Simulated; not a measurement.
**HCl+ (doublet): geometry and frequencies at several levels**

The task, for HCl+ (doublet): geometry and frequencies at several levels. Charge +1. Spin multiplicity 2.

Method: the levels named in each step.

### Step 1. The structure to begin with

Bond lengths: Cl1–H2 1.331 Å.

Coordinates:

```xyz
2

Cl    0.0000    0.0000    0.0000
H     0.0000    0.0000    1.3314
```

### Step 2. A rough first relaxation, PBE-D4/def2-SVP

Input file input.yaml:

```yaml
crystal:
  periodic: [false, false, false]
  atoms:
    - { symbol: Cl, position_ang: [0.0, 0.0, 0.0] }
    - { symbol: H, position_ang: [0.0, 0.0, 1.33142] }
magnetization:
  spin_polarized: true
  initial_magnetization: 1
total_charge: 1
basis:
  gaussian: { orbitals: def2-SVP }
hamiltonian:
  xc: pbe
  dispersion: d4
relax:
  f_tol: 0.03
  max_steps: 200
```

Started as:

```bash
dft run input.yaml --threads 1 --pin off --max-ram 2560MiB --backend cpu --events-out ev --progress --plain --runs-dir out
```

After this run come: Relaxation, HF/STO-3G; Frequencies, HF/STO-3G; Relaxation, HF/6-31G*; Frequencies, HF/6-31G*; Relaxation, LDA/def2-SVP; Frequencies, LDA/def2-SVP; Relaxation, PBE-D4/def2-SVP; Frequencies, PBE-D4/def2-SVP; Relaxation, PBE0-D4/def2-TZVPP; Relaxation, MP2/def2-TZVPP; Frequencies, MP2/def2-TZVPP.

Before running it: what results should come out? Wanted: Cl1–H2 at MP2/def2-TZVPP; frequencies at MP2/def2-TZVPP.

As calculated:

```
                     quantity      value
     Cl1–H2 at MP2/def2-TZVPP    1.309 Å
frequencies at MP2/def2-TZVPP  2749 cm⁻¹
```

In words: The Cl–H distance spreads over 0.104 Å, from HF/6-31G* (shortest) to HF/STO-3G. The geometry at MP2/def2-TZVPP gives a rotational constant B of 301230 MHz for the commonest isotopes; measured is 293444 MHz (“The high resolution infrared spectrum of HCl^+”, 2016, arxiv:1612.01398), a miss of +2.7 %. The misses by level: HF/STO-3G -10.0 % (1.1 s); HF/6-31G* +5.1 % (2.7 s); LDA/def2-SVP -3.4 % (2.2 s); PBE-D4/def2-SVP -2.4 % (2.7 s); PBE0-D4/def2-TZVPP +0.9 % (7.6 s); MP2/def2-TZVPP +2.7 % (8.4 s). No mode is imaginary, so the geometry is a minimum.

**Sources of the measured values.**

The experimental values are for gaseous HCl⁺ made in a hollow-cathode discharge through HCl and helium. Its infrared lines were measured with a difference-frequency laser spectrometer [1]. The molecular constants, all for H³⁵Cl⁺, come from a Dunham-type fit of these lines together with optical and millimetre-wave data [1].

The v=1–0 band origin is 77003804.2 ± 2.1 MHz [1]. It is an anharmonic interval, and a harmonic frequency computed at the potential minimum should lie above it by roughly 100 cm⁻¹. The Q(3/2) line of the ²Π₃/₂ component is at 2568.21258 ± 0.00031 cm⁻¹ in H³⁵Cl⁺ and 2566.34959 ± 0.00032 cm⁻¹ in H³⁷Cl⁺ (3σ) [1]. These are single rovibrational transitions, not band origins; the isotope shift of this line is 1.86299 cm⁻¹.

The rotational constant is 293443.752 ± 0.064 MHz in v=0 and 283806.268 ± 0.1 MHz in v=1 [1]. Zero-point motion puts the v=0 value about 1.6% below the constant for the equilibrium bond length, so a bond length derived directly from it comes out slightly too long.

The spin-orbit constant is −19279455.6 ± 4.7 MHz in v=0 and −19264103.2 ± 4.7 MHz in v=1 [1]. The negative sign means that ²Π₃/₂ lies below ²Π₁/₂. A calculation without spin-orbit coupling gives a single ²Π level in place of the two.

For ³⁵Cl, the magnetic hyperfine constants are a = 409.10 ± 1.1, b_F = 77.0 ± 3.6, c = −271.2 ± 5.1 and d = 521.56 ± 2.6 MHz [1]. Of these, a and d are the sharpest tests in relative terms, and b_F the weakest. The quadrupole constants are eQq₂ = −351.6 ± 27 MHz and eQq₀ = −9.67 ± 3 MHz [1]; the latter tests little more than sign and order of magnitude.

Sources

[1] "The high resolution infrared spectrum of HCl$^+$" (2016, arXiv:1612.01398)

“The high resolution infrared spectrum of HCl^+”, 2016, arxiv:1612.01398 reports, for the gas of ClH+: rotational constant 293444 ± 0.064 MHz.

Timing: 12 timed runs behind this (inputs of 2 atoms) needed 1.7 to 24 s of wall time each (median 5.8 s), on one thread of AMD EPYC (Zen 3). For example: LDA/def2-SVP relaxation, 3.9 s; PBE-D4/def2-SVP relaxation, 4.1 s; LDA/def2-SVP vibrational analysis, 7.8 s; MP2/def2-TZVPP relaxation, 11 s; PBE-D4/def2-SVP vibrational analysis, 11 s; MP2/def2-TZVPP vibrational analysis, 24 s. The times give a sense of scale, and aren't a controlled comparison. The hosts were shared, and the program was a development build.
